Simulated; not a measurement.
# AlNH (quartet): wB97M-V, B2PLYP, RPA-PBE over vertical spin and charge gaps and displaced geometries, cc-pVDZ

How well do these functionals follow the top wave-function level for AlNH (quartet) over vertical spin and charge gaps and displaced geometries?

Method: cc-pVDZ, all electrons in the functionals, frozen cores in the correlation of double hybrids and RPA; program: unnamed code, Gaussian basis.

To be run: wB97M-V, B2PLYP, RPA-PBE, at charge 0, quartet; charge 0, doublet; charge 0, sextet; charge 1, triplet; charge 1, quintet; displaced geometry v1; displaced geometry v2.

32 further runs of the same task are left out: 8 for a known fault of the program, 7 that didn't finish, 17 set aside as unsound or not needed.

## Step 1: The system

The geometry is a PBE0/def2-TZVP stationary point (not a proven minimum).

3 atoms, charge 0, spin multiplicity 4.

Atoms are counted from 1 here; the program's logs count them from 0.

Bond lengths: Al1–N2 1.919 Å, Al1–H3 1.612 Å. Angles: N2–Al1–H3 112.5°.

No dispersion term is added; wB97M-V holds VV10 nonlocal correlation.

The geometry shown and the zero of energy belong to the point charge 0, quartet. The yardstick, UCCSDT(Q), and other wave-function levels (R restricted, U unrestricted, valence and pair active spaces) come from earlier runs.

## Step 2: wB97M-V, charge 0, quartet

File in.yaml:

```yaml
crystal:
  periodic: [false, false, false]
  atoms:
    - {symbol: Al, position_ang: [0.000000, -0.104664, 0.617425]}
    - {symbol: N, position_ang: [0.000000, 0.107524, -1.289743]}
    - {symbol: H, position_ang: [0.000000, 1.307572, 1.394905]}
basis:
  gaussian: {orbitals: cc-pVDZ}
magnetization: {spin_polarized: true, initial_magnetization: 3}
hamiltonian: {xc: {name: wB97M-V}}
output: {orbitals: {seedname: orbitals}}
```

The run is started by

```sh
> dft run in.yaml --threads 1 --pin off --events-out ev --progress --plain --max-ram 2393MiB
```

Log, shortened:

```text
Functional definition: wB97M-V
  name "wB97M-V"
  cite "Mardirossian & Head-Gordon, J. Chem. Phys. 144, 214110 (2016) doi:10.1063/1.4952647"
  cite "Becke, J. Chem. Phys. 107, 8554 (1997) doi:10.1063/1.475007"
  cite "Vydrov & Van Voorhis, J. Chem. Phys. 133, 244103 (2010) doi:10.1063/1.3521275"
  # Of w^i u^j: cxij and so on, Table III.
[...]
  gx(w, u) = 1 - cx + cx01*u + cx10*w
  gss(w, u) = css00 + css04*u^4 + css10*w + css20*w^2 + css43*w^4*u^3
  gos(w, u) = cos00 + cos10*w + (cos20 + cos21*u)*w^2 + (cos60 + cos61*u)*w^6
[...]
      + integral(e_c_pw_mod_opposite_spin*gos(b97_w_opposite, b97_u_opposite)) + vv10(b, c)
360 factors; integrals over basis functions are off by at most 1.0e-3 eV
116 factors; integrals over basis functions are off by at most 1.7e-5 eV
[...]
mean field -8097.39288315 eV, -297.5736998458 hartree, gradient 3.3e-5 eV, S^2 3.758442; 3 other end points of the search recorded, 0 dependent functions left out
reference -8097.39291995 eV, -297.5737011981 hartree; 12, 9 occupied and 25, 28 virtual orbitals, 360 factors
Total energy: -8097.39291995 eV, -297.5737011981 hartree
```

Wall time 6 s (1 thread of Arm Neoverse V1, shared host).

From the report: ⟨S²⟩ of the determinant 3.758 (pure quartet: 3.75).

## Step 3: wB97M-V, charge 0, doublet

in.yaml: that of step 2 with these lines changed.

```diff
@@ -8,4 +8,4 @@
   gaussian: {orbitals: cc-pVDZ}
-magnetization: {spin_polarized: true, initial_magnetization: 3}
+magnetization: {spin_polarized: true, initial_magnetization: 1}
 hamiltonian: {xc: {name: wB97M-V}}
-output: {orbitals: {seedname: orbitals}}
+output: {forces: true, orbitals: {seedname: orbitals}}
```

Same command.

Log, shortened:

```text
Functional definition: wB97M-V
  name "wB97M-V"
  cite "Mardirossian & Head-Gordon, J. Chem. Phys. 144, 214110 (2016) doi:10.1063/1.4952647"
  cite "Becke, J. Chem. Phys. 107, 8554 (1997) doi:10.1063/1.475007"
  cite "Vydrov & Van Voorhis, J. Chem. Phys. 133, 244103 (2010) doi:10.1063/1.3521275"
  # Of w^i u^j: cxij and so on, Table III.
[...]
  gx(w, u) = 1 - cx + cx01*u + cx10*w
  gss(w, u) = css00 + css04*u^4 + css10*w + css20*w^2 + css43*w^4*u^3
  gos(w, u) = cos00 + cos10*w + (cos20 + cos21*u)*w^2 + (cos60 + cos61*u)*w^6
[...]
      + integral(e_c_pw_mod_opposite_spin*gos(b97_w_opposite, b97_u_opposite)) + vv10(b, c)
360 factors; integrals over basis functions are off by at most 1.0e-3 eV
116 factors; integrals over basis functions are off by at most 1.7e-5 eV
[...]
mean field -8097.61586590 eV, -297.5818943107 hartree, gradient 9.2e-6 eV, S^2 1.481177; 5 other end points of the search recorded, 0 dependent functions left out
[...]
reference -8097.61590354 eV, -297.5818956938 hartree; 11, 10 occupied and 26, 27 virtual orbitals, 360 factors
Total energy: -8097.61590354 eV, -297.5818956938 hartree
Atom 0 at     0.000000    -0.104664     0.617425 Å, force    -0.000000     0.614577    -1.111147 eV/Å
Atom 1 at     0.000000     0.107524    -1.289743 Å, force     0.000000    -0.334842     0.956708 eV/Å
Atom 2 at     0.000000     1.307572     1.394905 Å, force     0.000000    -0.279735     0.154439 eV/Å
Dipole moment:     0.000000    -0.138153     0.497473 e Å
```

Run time: 18 s. Hardware: 1 thread of Arm Neoverse V1, shared host.

From the report: ⟨S²⟩ of the determinant 1.481 (pure doublet: 0.75). The determinant is far from a pure spin state, so its energy mixes those of several spin states (harmless only where they are near-degenerate, as at dissociation).

From charge 0, quartet: -21.5 kJ/mol.

## Step 4: wB97M-V, charge 0, sextet

in.yaml: that of step 3 with these lines changed.

```diff
@@ -8,3 +8,3 @@
   gaussian: {orbitals: cc-pVDZ}
-magnetization: {spin_polarized: true, initial_magnetization: 1}
+magnetization: {spin_polarized: true, initial_magnetization: 5}
 hamiltonian: {xc: {name: wB97M-V}}
```

Launched as before.

Log, shortened:

```text
Functional definition: wB97M-V
  name "wB97M-V"
  cite "Mardirossian & Head-Gordon, J. Chem. Phys. 144, 214110 (2016) doi:10.1063/1.4952647"
  cite "Becke, J. Chem. Phys. 107, 8554 (1997) doi:10.1063/1.475007"
  cite "Vydrov & Van Voorhis, J. Chem. Phys. 133, 244103 (2010) doi:10.1063/1.3521275"
  # Of w^i u^j: cxij and so on, Table III.
[...]
  gx(w, u) = 1 - cx + cx01*u + cx10*w
  gss(w, u) = css00 + css04*u^4 + css10*w + css20*w^2 + css43*w^4*u^3
  gos(w, u) = cos00 + cos10*w + (cos20 + cos21*u)*w^2 + (cos60 + cos61*u)*w^6
[...]
      + integral(e_c_pw_mod_opposite_spin*gos(b97_w_opposite, b97_u_opposite)) + vv10(b, c)
360 factors; integrals over basis functions are off by at most 1.0e-3 eV
116 factors; integrals over basis functions are off by at most 1.7e-5 eV
[...]
mean field -8093.06137183 eV, -297.4145197407 hartree, gradient 2.5e-5 eV, S^2 8.759703; 0 other end points of the search recorded, 0 dependent functions left out
[...]
reference -8093.06140583 eV, -297.4145209901 hartree; 13, 8 occupied and 24, 29 virtual orbitals, 360 factors
Total energy: -8093.06140583 eV, -297.4145209901 hartree
Atom 0 at     0.000000    -0.104664     0.617425 Å, force    -0.000000    -1.520035     3.961844 eV/Å
Atom 1 at     0.000000     0.107524    -1.289743 Å, force     0.000000     0.885796    -3.665523 eV/Å
Atom 2 at     0.000000     1.307572     1.394905 Å, force     0.000000     0.634239    -0.296321 eV/Å
Dipole moment:     0.000000     0.098083    -0.466879 e Å
```

It took 5.5 s on 1 thread of Arm Neoverse V1, shared host.

From the report: ⟨S²⟩ of the determinant 8.760 (pure sextet: 8.75).

From charge 0, quartet: +417.9 kJ/mol.

## Step 5: wB97M-V, charge 1, triplet

in.yaml: that of step 4 with these lines changed.

```diff
@@ -8,3 +8,4 @@
   gaussian: {orbitals: cc-pVDZ}
-magnetization: {spin_polarized: true, initial_magnetization: 5}
+total_charge: 1
+magnetization: {spin_polarized: true, initial_magnetization: 2}
 hamiltonian: {xc: {name: wB97M-V}}
```

The command is unchanged.

Log, shortened:

```text
Functional definition: wB97M-V
  name "wB97M-V"
  cite "Mardirossian & Head-Gordon, J. Chem. Phys. 144, 214110 (2016) doi:10.1063/1.4952647"
  cite "Becke, J. Chem. Phys. 107, 8554 (1997) doi:10.1063/1.475007"
  cite "Vydrov & Van Voorhis, J. Chem. Phys. 133, 244103 (2010) doi:10.1063/1.3521275"
  # Of w^i u^j: cxij and so on, Table III.
[...]
  gx(w, u) = 1 - cx + cx01*u + cx10*w
  gss(w, u) = css00 + css04*u^4 + css10*w + css20*w^2 + css43*w^4*u^3
  gos(w, u) = cos00 + cos10*w + (cos20 + cos21*u)*w^2 + (cos60 + cos61*u)*w^6
[...]
      + integral(e_c_pw_mod_opposite_spin*gos(b97_w_opposite, b97_u_opposite)) + vv10(b, c)
360 factors; integrals over basis functions are off by at most 1.0e-3 eV
116 factors; integrals over basis functions are off by at most 1.7e-5 eV
[...]
mean field -8089.44872857 eV, -297.2817575497 hartree, gradient 4.4e-5 eV, S^2 2.086685; 2 other end points of the search recorded, 0 dependent functions left out
[...]
reference -8089.44876809 eV, -297.2817590022 hartree; 11, 9 occupied and 26, 28 virtual orbitals, 360 factors
Total energy: -8089.44876809 eV, -297.2817590022 hartree
Atom 0 at     0.000000    -0.104664     0.617425 Å, force    -0.000000     1.413608    -0.541710 eV/Å
Atom 1 at     0.000000     0.107524    -1.289743 Å, force     0.000000    -0.618170     0.170415 eV/Å
Atom 2 at     0.000000     1.307572     1.394905 Å, force     0.000000    -0.795438     0.371295 eV/Å
Dipole moment:     0.000000    -0.425807     0.801337 e Å
```

It took 6.5 s on 1 thread of Arm Neoverse V1, shared host.

From the report: ⟨S²⟩ of the determinant 2.087 (pure triplet: 2.00).

From charge 0, quartet: +766.5 kJ/mol.

## Step 6: wB97M-V, charge 1, quintet

in.yaml: that of step 5 with these lines changed.

```diff
@@ -9,4 +9,4 @@
 total_charge: 1
-magnetization: {spin_polarized: true, initial_magnetization: 2}
+magnetization: {spin_polarized: true, initial_magnetization: 4}
 hamiltonian: {xc: {name: wB97M-V}}
-output: {forces: true, orbitals: {seedname: orbitals}}
+output: {orbitals: {seedname: orbitals}}
```

Launched as before.

Log, shortened:

```text
Functional definition: wB97M-V
  name "wB97M-V"
  cite "Mardirossian & Head-Gordon, J. Chem. Phys. 144, 214110 (2016) doi:10.1063/1.4952647"
  cite "Becke, J. Chem. Phys. 107, 8554 (1997) doi:10.1063/1.475007"
  cite "Vydrov & Van Voorhis, J. Chem. Phys. 133, 244103 (2010) doi:10.1063/1.3521275"
  # Of w^i u^j: cxij and so on, Table III.
[...]
  gx(w, u) = 1 - cx + cx01*u + cx10*w
  gss(w, u) = css00 + css04*u^4 + css10*w + css20*w^2 + css43*w^4*u^3
  gos(w, u) = cos00 + cos10*w + (cos20 + cos21*u)*w^2 + (cos60 + cos61*u)*w^6
[...]
      + integral(e_c_pw_mod_opposite_spin*gos(b97_w_opposite, b97_u_opposite)) + vv10(b, c)
360 factors; integrals over basis functions are off by at most 1.0e-3 eV
116 factors; integrals over basis functions are off by at most 1.7e-5 eV
[...]
mean field -8087.50927255 eV, -297.2104838557 hartree, gradient 4.5e-5 eV, S^2 6.012750; 0 other end points of the search recorded, 0 dependent functions left out
reference -8087.50930826 eV, -297.2104851680 hartree; 12, 8 occupied and 25, 29 virtual orbitals, 360 factors
Total energy: -8087.50930826 eV, -297.2104851680 hartree
```

It took 4.1 s on 1 thread of Arm Neoverse V1, shared host.

From the report: ⟨S²⟩ of the determinant 6.013 (pure quintet: 6.00).

From charge 0, quartet: +953.6 kJ/mol.

## Step 7: wB97M-V, displaced geometry v1

File in.yaml:

```yaml
crystal:
  periodic: [false, false, false]
  atoms:
    - {symbol: Al, position_ang: [-0.000853, -0.100316, 0.622435]}
    - {symbol: N, position_ang: [-0.001686, 0.095729, -1.295886]}
    - {symbol: H, position_ang: [0.046278, 1.355087, 1.346149]}
basis:
  gaussian: {orbitals: cc-pVDZ}
magnetization: {spin_polarized: true, initial_magnetization: 3}
hamiltonian: {xc: {name: wB97M-V}}
output: {orbitals: {seedname: orbitals}}
```

Launched as before.

Log, shortened:

```text
Functional definition: wB97M-V
  name "wB97M-V"
  cite "Mardirossian & Head-Gordon, J. Chem. Phys. 144, 214110 (2016) doi:10.1063/1.4952647"
  cite "Becke, J. Chem. Phys. 107, 8554 (1997) doi:10.1063/1.475007"
  cite "Vydrov & Van Voorhis, J. Chem. Phys. 133, 244103 (2010) doi:10.1063/1.3521275"
  # Of w^i u^j: cxij and so on, Table III.
[...]
  gx(w, u) = 1 - cx + cx01*u + cx10*w
  gss(w, u) = css00 + css04*u^4 + css10*w + css20*w^2 + css43*w^4*u^3
  gos(w, u) = cos00 + cos10*w + (cos20 + cos21*u)*w^2 + (cos60 + cos61*u)*w^6
[...]
      + integral(e_c_pw_mod_opposite_spin*gos(b97_w_opposite, b97_u_opposite)) + vv10(b, c)
360 factors; integrals over basis functions are off by at most 1.0e-3 eV
116 factors; integrals over basis functions are off by at most 1.6e-5 eV
[...]
mean field -8097.39741318 eV, -297.5738663213 hartree, gradient 3.6e-5 eV, S^2 3.758971; 3 other end points of the search recorded, 0 dependent functions left out
reference -8097.39744995 eV, -297.5738676727 hartree; 12, 9 occupied and 25, 28 virtual orbitals, 360 factors
Total energy: -8097.39744995 eV, -297.5738676727 hartree
```

It took 6 s on 1 thread of Arm Neoverse V1, shared host.

From the report: ⟨S²⟩ of the determinant 3.759 (pure quartet: 3.75).

From charge 0, quartet: -0.4 kJ/mol.

## Step 8: wB97M-V, displaced geometry v2

File in.yaml:

```yaml
crystal:
  periodic: [false, false, false]
  atoms:
    - {symbol: Al, position_ang: [0.057108, -0.106880, 0.613476]}
    - {symbol: N, position_ang: [-0.107767, 0.113682, -1.282098]}
    - {symbol: H, position_ang: [-0.031146, 1.281306, 1.394369]}
basis:
  gaussian: {orbitals: cc-pVDZ}
magnetization: {spin_polarized: true, initial_magnetization: 3}
hamiltonian: {xc: {name: wB97M-V}}
output: {forces: true, orbitals: {seedname: orbitals}}
```

The command is unchanged.

Log, shortened:

```text
Functional definition: wB97M-V
  name "wB97M-V"
  cite "Mardirossian & Head-Gordon, J. Chem. Phys. 144, 214110 (2016) doi:10.1063/1.4952647"
  cite "Becke, J. Chem. Phys. 107, 8554 (1997) doi:10.1063/1.475007"
  cite "Vydrov & Van Voorhis, J. Chem. Phys. 133, 244103 (2010) doi:10.1063/1.3521275"
  # Of w^i u^j: cxij and so on, Table III.
[...]
  gx(w, u) = 1 - cx + cx01*u + cx10*w
  gss(w, u) = css00 + css04*u^4 + css10*w + css20*w^2 + css43*w^4*u^3
  gos(w, u) = cos00 + cos10*w + (cos20 + cos21*u)*w^2 + (cos60 + cos61*u)*w^6
[...]
      + integral(e_c_pw_mod_opposite_spin*gos(b97_w_opposite, b97_u_opposite)) + vv10(b, c)
360 factors; integrals over basis functions are off by at most 1.0e-3 eV
116 factors; integrals over basis functions are off by at most 1.7e-5 eV
[...]
mean field -8097.38818464 eV, -297.5735271787 hartree, gradient 3.2e-5 eV, S^2 3.758265; 3 other end points of the search recorded, 0 dependent functions left out
[...]
reference -8097.38822143 eV, -297.5735285306 hartree; 12, 9 occupied and 25, 28 virtual orbitals, 360 factors
Total energy: -8097.38822143 eV, -297.5735285306 hartree
Atom 0 at     0.057108    -0.106880     0.613476 Å, force     0.063202    -0.359885     0.337395 eV/Å
Atom 1 at    -0.107767     0.113682    -1.282098 Å, force    -0.042576     0.081727    -0.454480 eV/Å
Atom 2 at    -0.031146     1.281306     1.394369 Å, force    -0.020626     0.278158     0.117085 eV/Å
Dipole moment:     0.038627    -0.172499     0.273281 e Å
```

Wall time 6.5 s (1 thread of Arm Neoverse V1, shared host).

From the report: ⟨S²⟩ of the determinant 3.758 (pure quartet: 3.75).

From charge 0, quartet: +0.5 kJ/mol.

## Step 9: B2PLYP, charge 0, quartet

File in.yaml:

```yaml
crystal:
  periodic: [false, false, false]
  atoms:
    - {symbol: Al, position_ang: [0.000000, -0.104664, 0.617425]}
    - {symbol: N, position_ang: [0.000000, 0.107524, -1.289743]}
    - {symbol: H, position_ang: [0.000000, 1.307572, 1.394905]}
basis:
  gaussian: {orbitals: cc-pVDZ}
magnetization: {spin_polarized: true, initial_magnetization: 3}
hamiltonian: {xc: {name: B2PLYP}}
correlation: {electrons: outside_noble_gas}
```

Launched as before.

Log, shortened:

```text
Functional definition: B2PLYP
  name "B2PLYP"
  cite "Grimme, J. Chem. Phys. 124, 034108 (2006) doi:10.1063/1.2148954"
  cite "Becke, Phys. Rev. A 38, 3098 (1988) doi:10.1103/PhysRevA.38.3098"
  cite "Lee, Yang & Parr, Phys. Rev. B 37, 785 (1988) doi:10.1103/PhysRevB.37.785"
[...]
360 factors; integrals over basis functions are off by at most 1.0e-3 eV
[...]
mean field -8092.47674563 eV, -297.3930351241 hartree, gradient 4.6e-6 eV, S^2 3.763501; 4 other end points of the search recorded, 0 dependent functions left out
6 core orbitals not correlated: weight in the atoms' cores, before any rotation towards them, 1.000 or more for the frozen orbitals, at most 0.000 for the correlated occupied ones
reference -8092.47686836 eV, -297.3930396346 hartree; 6, 3 occupied and 25, 28 virtual orbitals, 360 factors
second order -4.82647498 eV of doubles, -0.00000000 eV of singles
Total energy: -8093.78001661 eV, -297.4409294493 hartree
```

It took 1.4 s on 1 thread of Arm Neoverse V1, shared host.

From the report: ⟨S²⟩ of the determinant 3.764 (pure quartet: 3.75).

## Step 10: B2PLYP, charge 0, doublet

in.yaml: that of step 9 with these lines changed.

```diff
@@ -8,3 +8,3 @@
   gaussian: {orbitals: cc-pVDZ}
-magnetization: {spin_polarized: true, initial_magnetization: 3}
+magnetization: {spin_polarized: true, initial_magnetization: 1}
 hamiltonian: {xc: {name: B2PLYP}}
```

Same command.

Log, shortened:

```text
Functional definition: B2PLYP
  name "B2PLYP"
  cite "Grimme, J. Chem. Phys. 124, 034108 (2006) doi:10.1063/1.2148954"
  cite "Becke, Phys. Rev. A 38, 3098 (1988) doi:10.1103/PhysRevA.38.3098"
  cite "Lee, Yang & Parr, Phys. Rev. B 37, 785 (1988) doi:10.1103/PhysRevB.37.785"
[...]
360 factors; integrals over basis functions are off by at most 1.0e-3 eV
[...]
mean field -8092.60752528 eV, -297.3978411878 hartree, gradient 2.4e-6 eV, S^2 1.622164; 13 other end points of the search recorded, 0 dependent functions left out
6 core orbitals not correlated: weight in the atoms' cores, before any rotation towards them, 1.000 or more for the frozen orbitals, at most 0.000 for the correlated occupied ones
reference -8092.60764926 eV, -297.3978457439 hartree; 5, 4 occupied and 26, 27 virtual orbitals, 360 factors
second order -5.02224076 eV of doubles, -0.00000000 eV of singles
Total energy: -8093.96365427 eV, -297.4476780087 hartree
```

Run time: 6.5 s. Hardware: 1 thread of Arm Neoverse V1, shared host.

From the report: ⟨S²⟩ of the determinant 1.622 (pure doublet: 0.75). The determinant is far from a pure spin state, so its energy mixes those of several spin states (harmless only where they are near-degenerate, as at dissociation).

From charge 0, quartet: -17.7 kJ/mol.

## Step 11: B2PLYP, charge 0, sextet

in.yaml: that of step 10 with these lines changed.

```diff
@@ -8,3 +8,3 @@
   gaussian: {orbitals: cc-pVDZ}
-magnetization: {spin_polarized: true, initial_magnetization: 1}
+magnetization: {spin_polarized: true, initial_magnetization: 5}
 hamiltonian: {xc: {name: B2PLYP}}
```

The command is unchanged.

Log, shortened:

```text
Functional definition: B2PLYP
  name "B2PLYP"
  cite "Grimme, J. Chem. Phys. 124, 034108 (2006) doi:10.1063/1.2148954"
  cite "Becke, Phys. Rev. A 38, 3098 (1988) doi:10.1103/PhysRevA.38.3098"
  cite "Lee, Yang & Parr, Phys. Rev. B 37, 785 (1988) doi:10.1103/PhysRevB.37.785"
[...]
360 factors; integrals over basis functions are off by at most 1.0e-3 eV
[...]
mean field -8088.57306795 eV, -297.2495776156 hartree, gradient 2.3e-6 eV, S^2 8.764945; 0 other end points of the search recorded, 0 dependent functions left out
6 core orbitals not correlated: weight in the atoms' cores, before any rotation towards them, 1.000 or more for the frozen orbitals, at most 0.000 for the correlated occupied ones
reference -8088.57319516 eV, -297.2495822902 hartree; 7, 2 occupied and 24, 29 virtual orbitals, 360 factors
second order -4.00502994 eV of doubles, -0.00000000 eV of singles
Total energy: -8089.65455324 eV, -297.2893214669 hartree
```

It took 1 s on 1 thread of Arm Neoverse V1, shared host.

From the report: ⟨S²⟩ of the determinant 8.765 (pure sextet: 8.75).

From charge 0, quartet: +398.0 kJ/mol.

## Step 12: B2PLYP, charge 1, triplet

in.yaml: that of step 11 with these lines changed.

```diff
@@ -8,3 +8,4 @@
   gaussian: {orbitals: cc-pVDZ}
-magnetization: {spin_polarized: true, initial_magnetization: 5}
+total_charge: 1
+magnetization: {spin_polarized: true, initial_magnetization: 2}
 hamiltonian: {xc: {name: B2PLYP}}
```

Same command.

Log, shortened:

```text
Functional definition: B2PLYP
  name "B2PLYP"
  cite "Grimme, J. Chem. Phys. 124, 034108 (2006) doi:10.1063/1.2148954"
  cite "Becke, Phys. Rev. A 38, 3098 (1988) doi:10.1103/PhysRevA.38.3098"
  cite "Lee, Yang & Parr, Phys. Rev. B 37, 785 (1988) doi:10.1103/PhysRevB.37.785"
[...]
360 factors; integrals over basis functions are off by at most 1.0e-3 eV
[...]
mean field -8084.46785552 eV, -297.0987138413 hartree, gradient 9.1e-6 eV, S^2 2.225597; 4 other end points of the search recorded, 0 dependent functions left out
6 core orbitals not correlated: weight in the atoms' cores, before any rotation towards them, 1.000 or more for the frozen orbitals, at most 0.000 for the correlated occupied ones
reference -8084.46797543 eV, -297.0987182480 hartree; 5, 3 occupied and 26, 28 virtual orbitals, 360 factors
second order -4.82530451 eV of doubles, -0.00000000 eV of singles
Total energy: -8085.77080765 eV, -297.1465964489 hartree
```

Wall time 2.4 s (1 thread of Arm Neoverse V1, shared host).

From the report: ⟨S²⟩ of the determinant 2.226 (pure triplet: 2.00).

From charge 0, quartet: +772.8 kJ/mol.

## Step 13: B2PLYP, charge 1, quintet

in.yaml: that of step 12 with these lines changed.

```diff
@@ -9,3 +9,3 @@
 total_charge: 1
-magnetization: {spin_polarized: true, initial_magnetization: 2}
+magnetization: {spin_polarized: true, initial_magnetization: 4}
 hamiltonian: {xc: {name: B2PLYP}}
```

The command is unchanged.

Log, shortened:

```text
Functional definition: B2PLYP
  name "B2PLYP"
  cite "Grimme, J. Chem. Phys. 124, 034108 (2006) doi:10.1063/1.2148954"
  cite "Becke, Phys. Rev. A 38, 3098 (1988) doi:10.1103/PhysRevA.38.3098"
  cite "Lee, Yang & Parr, Phys. Rev. B 37, 785 (1988) doi:10.1103/PhysRevB.37.785"
[...]
360 factors; integrals over basis functions are off by at most 1.0e-3 eV
[...]
mean field -8083.00301581 eV, -297.0448819747 hartree, gradient 3.6e-6 eV, S^2 6.022494; 0 other end points of the search recorded, 0 dependent functions left out
6 core orbitals not correlated: weight in the atoms' cores, before any rotation towards them, 1.000 or more for the frozen orbitals, at most 0.000 for the correlated occupied ones
reference -8083.00313309 eV, -297.0448862849 hartree; 6, 2 occupied and 25, 29 virtual orbitals, 360 factors
second order -3.63811842 eV of doubles, -0.00000000 eV of singles
Total energy: -8083.98542507 eV, -297.0809848491 hartree
```

Wall time 0.99 s (1 thread of Arm Neoverse V1, shared host).

From the report: ⟨S²⟩ of the determinant 6.022 (pure quintet: 6.00).

From charge 0, quartet: +945.0 kJ/mol.

(Continued in part 2 of 2.)
